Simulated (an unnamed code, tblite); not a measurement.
# Ladder of methods for the elastic constant C33 of 2H WS2

Reference value: 60 ± 5 GPa (measured, temperature not stated, not corrected to a static lattice; as tabulated in Björkman et al. (2012), arXiv:1206.3542).

| level (code) | value (GPa) | cell (Å³/atom) |
|---|---|---|
| GFN1-xTB (tblite) | 76.4 | 17.30 |
| PBE (unnamed code) | … | 21.83 |
| PBE-D3(BJ) (unnamed code) | 65.3 | 17.43 |
| r²SCAN (unnamed code) | 19.2 | 19.10 |
| HSE06-D3(BJ) (unnamed code) | 88.5 | 16.76 |

Q: Complete the blanks.

A: 
- PBE (unnamed code), value (GPa): 1.59

Differences against the reference: GFN1-xTB +27 %, PBE -97 %, PBE-D3(BJ) +8.8 %, r²SCAN -68 %, HSE06-D3(BJ) +48 %.

The reference's temperature isn't stated, so close values are not ranked against it. Off by more than 25 %, or 35 % on the side where a correction would as a rule narrow the miss (bounds picked here): PBE (-97 %), r²SCAN (-68 %), HSE06-D3(BJ) (+48 %).

The measured value isn't corrected to a static lattice, so vibrations enter the comparison. A static lattice is as a rule stiffer than a warm one, by over a tenth in soft solids. The crystal itself was run without spin with PBE, PBE-D3(BJ), r²SCAN, HSE06-D3(BJ); a magnetic state was not tried in these runs. Density-functional levels without +SOC have no spin–orbit coupling. GFN1-xTB: the method was fitted mainly to molecules. GFN1-xTB: the run uses a supercell at the zone centre in place of a k mesh. PBE, r²SCAN: the cell comes from a level without a dispersion term, which matters for the spacing of layers, chains or molecules. PBE-D3(BJ), HSE06-D3(BJ): the dispersion coefficients are held fixed in the derivatives. Each level is taken at its own relaxed cell. Cutoffs and k meshes differ between the levels. The unnamed code's density-functional and Hartree–Fock values are scalar-relativistic unless marked +SOC, with PAW data made under PBE.

Differences are worked out from the printed values.
